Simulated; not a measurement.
Results of rVV10 (PAW) for tetradymite Bi2Se3.

Settings: plane-wave cutoff 520 eV, 10×10×10 k mesh, Fermi–Dirac smearing 0.01 eV, scalar-relativistic PAW data made under PBE.

Response to compression and expansion:

Shape and atoms are relaxed at each volume.

```csv
V (Å³/atom),P (GPa),direct gap at Γ (eV),c (Å),a (Å)
28.774,1.78,0.049,28.371,4.191
29.373,0.82,0.083,28.677,4.212
29.973,0.01,0.120,28.985,4.232
30.572,-0.67,0.167,29.328,4.249
31.171,-1.15,0.232,29.740,4.261
```

Measured, for comparison: band gap 0.3 eV (temperature not stated, no zero-point or thermal correction; as tabulated in Park and Ryu (2016), arXiv:1610.06451).

Note: the bulk modulus comes from volumes at which shape and atoms were relaxed.

Spin–orbit coupling is not included. In Bi2Se3 it inverts the band edges at Γ and makes the crystal a topological insulator, so the gaps above and their trend with volume need not carry over to the real material.
